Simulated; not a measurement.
# C2H6Mg: one molecule under many settings

How do the results and run time of C2H6Mg respond when the settings are drawn wide?

The runs use an electronic-structure code, Gaussian basis; the settings change from run to run.

### Step 1. The molecule

The structure was relaxed beforehand with PBE0-D4 in a triple-zeta def2 set.

SMILES `C[CH2][MgH]`, 9 atoms, charge 0, spin multiplicity 1.

Atoms are counted from 1 here; the program's logs count them from 0.

Bond lengths: C1–C2 1.531 Å, C1–H4 1.095 Å, C1–H5 1.097 Å, C1–H6 1.095 Å, C2–Mg3 2.100 Å, C2–H7 1.098 Å, C2–H8 1.098 Å, Mg3–H9 1.712 Å. Angles: C2–C1–H4 112.1°, C2–C1–H5 112.7°, C2–C1–H6 112.1°, H4–C1–H5 106.5°, H4–C1–H6 106.5°, H5–C1–H6 106.5°, C1–C2–Mg3 116.4°, C1–C2–H7 109.5°, C1–C2–H8 109.5°, Mg3–C2–H7 108.1°, Mg3–C2–H8 108.1°, H7–C2–H8 104.7°, C2–Mg3–H9 179.9°.

Coordinates:

```mol
C2H6Mg
  3D, bonds by distance, orders not assigned

  9  8  0  0  0  0  0  0  0  0999 V2000
   -0.5217    0.6789   -0.8037 C   0  0
    0.5182   -0.3037   -0.2592 C   0  0
    0.3190   -0.8526    1.7576 Mg  0  0
   -1.5399    0.2840   -0.7281 H   0  0
   -0.3599    0.9238   -1.8606 H   0  0
   -0.5146    1.6289   -0.2596 H   0  0
    1.5244    0.1123   -0.4011 H   0  0
    0.5083   -1.2198   -0.8644 H   0  0
    0.1549   -1.2983    3.4021 H   0  0
  1  2  8  0
  2  3  8  0
  1  4  8  0
  1  5  8  0
  1  6  8  0
  2  7  8  0
  2  8  8  0
  3  9  8  0
M  END
```

### Step 2. HSE06/aug-cc-pVDZ

This run has D3(BJ) dispersion.

The input, in.yaml:

```yaml
crystal:
  periodic: [false, false, false]
  atoms:
    - {symbol: C, position_ang: [-0.521717, 0.678947, -0.803704]}
    - {symbol: C, position_ang: [0.518218, -0.303684, -0.259201]}
    - {symbol: Mg, position_ang: [0.318958, -0.852608, 1.757619]}
    - {symbol: H, position_ang: [-1.539925, 0.284025, -0.728059]}
    - {symbol: H, position_ang: [-0.359905, 0.923769, -1.860629]}
    - {symbol: H, position_ang: [-0.514635, 1.628864, -0.259601]}
    - {symbol: H, position_ang: [1.524436, 0.112280, -0.401133]}
    - {symbol: H, position_ang: [0.508315, -1.219791, -0.864400]}
    - {symbol: H, position_ang: [0.154855, -1.298303, 3.402107]}
basis:
  gaussian: {orbitals: aug-cc-pVDZ}
hamiltonian: {xc: {name: HSE06}, dispersion: d3bj}
```

Started as:

```sh
$ dft run in.yaml --threads 2 --pin off --events-out ev --progress --plain --max-ram 22528MiB --backend cpu
```

What it wrote:

```text
Functional definition: HSE06
  name "HSE06"
  cite "Heyd, Scuseria & Ernzerhof, J. Chem. Phys. 118, 8207 (2003) doi:10.1063/1.1564060"
  cite "Krukau, Vydrov, Izmaylov & Scuseria, J. Chem. Phys. 125, 224106 (2006) doi:10.1063/1.2404663"
  cite "Heyd & Scuseria, J. Chem. Phys. 120, 7274 (2004) doi:10.1063/1.1668634"
  cite "Ernzerhof & Perdew, J. Chem. Phys. 109, 3313 (1998) doi:10.1063/1.476928"
  cite "Perdew, Burke & Ernzerhof, Phys. Rev. Lett. 77, 3865 (1996) doi:10.1103/PhysRevLett.77.3865"
  parent pbe
  parameter a = 0.25
  parameter omega = 0.11/bohr
  # The whole range is PBE's own exchange, as in plane waves. The composition of these papers is wPBEh.
  exchange = pbe_x - a*pbe_x_sr(omega) + a*exact_x_sr(omega)
  correlation = pbe_c
1195 factors; their error is unknown
213 factors; integrals over basis functions are off by at most 1.0e-5 eV
mean field evaluation 1: about -7597.8840 eV, gradient 6.6e1 eV
mean field evaluation 2: about -7571.0662 eV, gradient 1.1e2 eV
mean field evaluation 4: about -7609.4497 eV, gradient 5.9e0 eV
mean field evaluation 8: about -7609.5556 eV, gradient 2.3e-1 eV
mean field evaluation 16: about -7609.5933 eV, gradient 1.3e-5 eV
mean field -7609.59327062 eV, -279.6473947276 hartree, gradient 1.3e-5 eV, S^2 0.000000; 0 other end points of the search recorded, 0 dependent functions left out
reference -7609.59334985 eV, -279.6473976393 hartree; 15, 15 occupied and 112, 112 virtual orbitals, 1195 factors
Total energy: -7609.68313027 eV, -279.6506970090 hartree
```

Run time: 2 s. Hardware: 2 threads of AMD EPYC 7R13, shared host.

### Step 3. RPBE/aug-pcseg-2

This run has coordinates scaled by 0.96, D3(BJ) dispersion.

The input, in.yaml:

```yaml
crystal:
  periodic: [false, false, false]
  atoms:
    - {symbol: C, position_ang: [-0.500849, 0.651789, -0.771556]}
    - {symbol: C, position_ang: [0.497490, -0.291536, -0.248833]}
    - {symbol: Mg, position_ang: [0.306199, -0.818503, 1.687314]}
    - {symbol: H, position_ang: [-1.478328, 0.272664, -0.698937]}
    - {symbol: H, position_ang: [-0.345508, 0.886818, -1.786204]}
    - {symbol: H, position_ang: [-0.494050, 1.563710, -0.249217]}
    - {symbol: H, position_ang: [1.463459, 0.107789, -0.385087]}
    - {symbol: H, position_ang: [0.487982, -1.171000, -0.829824]}
    - {symbol: H, position_ang: [0.148661, -1.246371, 3.266023]}
basis:
  gaussian: {orbitals: aug-pcseg-2}
hamiltonian: {xc: {name: RPBE}, dispersion: d3bj}
output: {forces: true}
```

Same command.

What it wrote:

```text
Functional definition: RPBE
  name "RPBE"
  cite "Hammer, Hansen & Nørskov, Phys. Rev. B 59, 7413 (1999) doi:10.1103/PhysRevB.59.7413"
  cite "Perdew, Burke & Ernzerhof, Phys. Rev. Lett. 77, 3865 (1996) doi:10.1103/PhysRevLett.77.3865"
  parameter kappa = 0.804
  parameter beta = 0.06672455060314922
  exchange = rpbe_x(kappa = kappa, mu = beta*pi^2/3)
  correlation = pbe_c(beta = beta)
1044 factors; their error is unknown
mean field evaluation 1: about -7598.3200 eV, gradient 8.4e1 eV
mean field evaluation 2: about -7500.7146 eV, gradient 1.7e2 eV
mean field evaluation 4: about -7615.0473 eV, gradient 1.4e1 eV
mean field evaluation 8: about -7615.8961 eV, gradient 2.4e-1 eV
mean field evaluation 16: about -7615.8643 eV, gradient 6.4e-4 eV
mean field -7615.86432878 eV, -279.8778518644 hartree, gradient 3.1e-5 eV, S^2 0.000000; 0 other end points of the search recorded, 0 dependent functions left out
the calculation of the forces begins
reference -7615.86439667 eV, -279.8778543595 hartree; 15, 15 occupied and 243, 243 virtual orbitals, 1044 factors
Total energy: -7616.66065326 eV, -279.9071162493 hartree
Atom 0 at    -0.500849     0.651789    -0.771556 Å, force    -0.146733     0.110298     0.005044 eV/Å
Atom 1 at     0.497490    -0.291536    -0.248833 Å, force     0.094396    -0.365663     0.844246 eV/Å
Atom 2 at     0.306199    -0.818503     1.687314 Å, force    -0.017595    -0.054797     0.195549 eV/Å
Atom 3 at    -1.478328     0.272664    -0.698937 Å, force    -1.766422    -0.621022     0.116083 eV/Å
Atom 4 at    -0.345508     0.886818    -1.786204 Å, force     0.228763     0.459921    -1.821326 eV/Å
Atom 5 at    -0.494050     1.563710    -0.249217 Å, force    -0.040199     1.642911     0.904652 eV/Å
Atom 6 at     1.463459     0.107789    -0.385087 Å, force     1.709704     0.628998    -0.174359 eV/Å
Atom 7 at     0.487982    -1.171000    -0.829824 Å, force     0.032148    -1.570453    -0.939360 eV/Å
Atom 8 at     0.148661    -1.246371     3.266023 Å, force    -0.094062    -0.230193     0.869471 eV/Å
Dipole moment:     0.038684     0.014992    -0.128718 e Å
```

Run time: 3.5 s. Hardware: 2 threads of AMD EPYC 7R13, shared host.

Largest force 1.892 eV/Å, dipole 0.65 D.

### Step 4. wPBEh/pcseg-2

The input, in.yaml:

```yaml
crystal:
  periodic: [false, false, false]
  atoms:
    - {symbol: C, position_ang: [-0.521717, 0.678947, -0.803704]}
    - {symbol: C, position_ang: [0.518218, -0.303684, -0.259201]}
    - {symbol: Mg, position_ang: [0.318958, -0.852608, 1.757619]}
    - {symbol: H, position_ang: [-1.539925, 0.284025, -0.728059]}
    - {symbol: H, position_ang: [-0.359905, 0.923769, -1.860629]}
    - {symbol: H, position_ang: [-0.514635, 1.628864, -0.259601]}
    - {symbol: H, position_ang: [1.524436, 0.112280, -0.401133]}
    - {symbol: H, position_ang: [0.508315, -1.219791, -0.864400]}
    - {symbol: H, position_ang: [0.154855, -1.298303, 3.402107]}
basis:
  gaussian: {orbitals: pcseg-2}
hamiltonian: {xc: {name: wPBEh}}
```

Same command.

What it wrote:

```text
Functional definition: wPBEh
  name "wPBEh"
  cite "Heyd, Scuseria & Ernzerhof, J. Chem. Phys. 118, 8207 (2003) doi:10.1063/1.1564060"
  cite "Krukau, Vydrov, Izmaylov & Scuseria, J. Chem. Phys. 125, 224106 (2006) doi:10.1063/1.2404663"
  cite "Heyd & Scuseria, J. Chem. Phys. 120, 7274 (2004) doi:10.1063/1.1668634"
  cite "Ernzerhof & Perdew, J. Chem. Phys. 109, 3313 (1998) doi:10.1063/1.476928"
  cite "Perdew, Burke & Ernzerhof, Phys. Rev. Lett. 77, 3865 (1996) doi:10.1103/PhysRevLett.77.3865"
  parent pbe
  parameter a = 0.25
  parameter omega = 0.11/bohr
  exchange = wpbe_x - a*pbe_x_sr(omega) + a*exact_x_sr(omega)
  correlation = pbe_c
849 factors; their error is unknown
78 factors; integrals over basis functions are off by at most 2.2e-6 eV
mean field evaluation 1: about -7599.9470 eV, gradient 6.7e1 eV
mean field evaluation 2: about -7575.8254 eV, gradient 1.1e2 eV
mean field evaluation 4: about -7611.1456 eV, gradient 5.8e0 eV
mean field evaluation 8: about -7611.2497 eV, gradient 2.5e-1 eV
mean field evaluation 16: about -7611.2923 eV, gradient 4.1e-5 eV
mean field -7611.29230069 eV, -279.7098329312 hartree, gradient 4.1e-5 eV, S^2 0.000000; 0 other end points of the search recorded, 0 dependent functions left out
reference -7611.29235185 eV, -279.7098348114 hartree; 15, 15 occupied and 148, 148 virtual orbitals, 849 factors
Total energy: -7611.29235185 eV, -279.7098348114 hartree
```

Run time: 2 s. Hardware: 2 threads of AMD EPYC 7R13, shared host.

### Step 5. SVWN5/6-31G

in.yaml: that of step 4 with these lines changed.

```diff
@@ -13,3 +13,4 @@
 basis:
-  gaussian: {orbitals: pcseg-2}
-hamiltonian: {xc: {name: wPBEh}}
+  gaussian: {orbitals: 6-31G}
+hamiltonian: {xc: {name: SVWN5}}
+output: {forces: true}
```

The command is unchanged.

What it wrote:

```text
Functional definition: SVWN5
  name "SVWN5"
  cite "Dirac, Proc. Camb. Phil. Soc. 26, 376 (1930) doi:10.1017/S0305004100016108"
  cite "Slater, Phys. Rev. 81, 385 (1951) doi:10.1103/PhysRev.81.385"
  cite "Vosko, Wilk & Nusair, Can. J. Phys. 58, 1200 (1980) doi:10.1139/p80-159"
  exchange = slater_x
  correlation = vwn5_c
578 factors; integrals over basis functions are off by at most 1.9e-4 eV
mean field evaluation 1: about -7556.3274 eV, gradient 6.4e1 eV
mean field evaluation 2: about -7506.5523 eV, gradient 1.3e2 eV
mean field evaluation 4: about -7566.8268 eV, gradient 1.1e1 eV
mean field evaluation 8: about -7567.3539 eV, gradient 9.9e-2 eV
mean field -7567.35396633 eV, -278.0951289260 hartree, gradient 1.2e-5 eV, S^2 0.000000; 0 other end points of the search recorded, 0 dependent functions left out
the calculation of the forces begins
reference -7567.35401303 eV, -278.0951306422 hartree; 15, 15 occupied and 28, 28 virtual orbitals, 578 factors
Total energy: -7567.35401303 eV, -278.0951306422 hartree
Atom 0 at    -0.521717     0.678947    -0.803704 Å, force     0.223381    -0.278465     0.310410 eV/Å
Atom 1 at     0.518218    -0.303684    -0.259201 Å, force    -0.333150     0.201522     0.152446 eV/Å
Atom 2 at     0.318958    -0.852608     1.757619 Å, force     0.017078     0.109658    -0.353305 eV/Å
Atom 3 at    -1.539925     0.284025    -0.728059 Å, force    -0.397909    -0.169292     0.024576 eV/Å
Atom 4 at    -0.359905     0.923769    -1.860629 Å, force     0.107925     0.070319    -0.438453 eV/Å
Atom 5 at    -0.514635     1.628864    -0.259601 Å, force     0.017908     0.375863     0.214413 eV/Å
Atom 6 at     1.524436     0.112280    -0.401133 Å, force     0.422938     0.177375     0.012636 eV/Å
Atom 7 at     0.508315    -1.219791    -0.864400 Å, force    -0.028905    -0.415223    -0.193390 eV/Å
Atom 8 at     0.154855    -1.298303     3.402107 Å, force    -0.029265    -0.071756     0.270668 eV/Å
Dipole moment:     0.035100     0.031323    -0.167718 e Å
```

Wall time 0.56 s (2 threads of AMD EPYC 7R13, shared host).

Largest force 0.473 eV/Å, dipole 0.84 D.

### Step 6. SVWN5/aug-cc-pVDZ

This run has high accuracy.

in.yaml: that of step 5 with these lines changed.

```diff
@@ -13,4 +13,5 @@
 basis:
-  gaussian: {orbitals: 6-31G}
+  gaussian: {orbitals: aug-cc-pVDZ}
 hamiltonian: {xc: {name: SVWN5}}
+accuracy: high
 output: {forces: true}
```

The command is unchanged.

What it wrote:

```text
Functional definition: SVWN5
  name "SVWN5"
  cite "Dirac, Proc. Camb. Phil. Soc. 26, 376 (1930) doi:10.1017/S0305004100016108"
  cite "Slater, Phys. Rev. 81, 385 (1951) doi:10.1103/PhysRev.81.385"
  cite "Vosko, Wilk & Nusair, Can. J. Phys. 58, 1200 (1980) doi:10.1139/p80-159"
  exchange = slater_x
  correlation = vwn5_c
2495 factors; integrals over basis functions are off by at most 3.5e-9 eV
mean field evaluation 1: about -7550.6891 eV, gradient 8.1e1 eV
mean field evaluation 2: about -7449.0058 eV, gradient 1.7e2 eV
mean field evaluation 4: about -7567.5258 eV, gradient 1.4e1 eV
mean field evaluation 8: about -7568.4831 eV, gradient 2.7e-1 eV
mean field evaluation 16: about -7568.4821 eV, gradient 1.1e-5 eV
mean field -7568.48212992 eV, -278.1365881730 hartree, gradient 4.0e-8 eV, S^2 0.000000; 0 other end points of the search recorded, 0 dependent functions left out
the calculation of the forces begins
reference -7568.48213782 eV, -278.1365884634 hartree; 15, 15 occupied and 112, 112 virtual orbitals, 2495 factors
Total energy: -7568.48213782 eV, -278.1365884634 hartree
Atom 0 at    -0.521717     0.678947    -0.803704 Å, force     0.420828    -0.422795     0.292596 eV/Å
Atom 1 at     0.518218    -0.303684    -0.259201 Å, force    -0.492862     0.277616     0.283655 eV/Å
Atom 2 at     0.318958    -0.852608     1.757619 Å, force     0.008638     0.056463    -0.181199 eV/Å
Atom 3 at    -1.539925     0.284025    -0.728059 Å, force    -0.479993    -0.178598     0.033400 eV/Å
Atom 4 at    -0.359905     0.923769    -1.860629 Å, force     0.089395     0.105481    -0.498824 eV/Å
Atom 5 at    -0.514635     1.628864    -0.259601 Å, force    -0.002568     0.447370     0.251418 eV/Å
Atom 6 at     1.524436     0.112280    -0.401133 Å, force     0.473993     0.187876    -0.032467 eV/Å
Atom 7 at     0.508315    -1.219791    -0.864400 Å, force    -0.008079    -0.444371    -0.252392 eV/Å
Atom 8 at     0.154855    -1.298303     3.402107 Å, force    -0.009352    -0.029042     0.103813 eV/Å
Dipole moment:     0.035443     0.014394    -0.119849 e Å
```

Run time: 4.4 s. Hardware: 2 threads of AMD EPYC 7R13, shared host; peak memory 0.45 GiB.

Largest force 0.664 eV/Å, dipole 0.60 D.

[end of part 1 of 2]
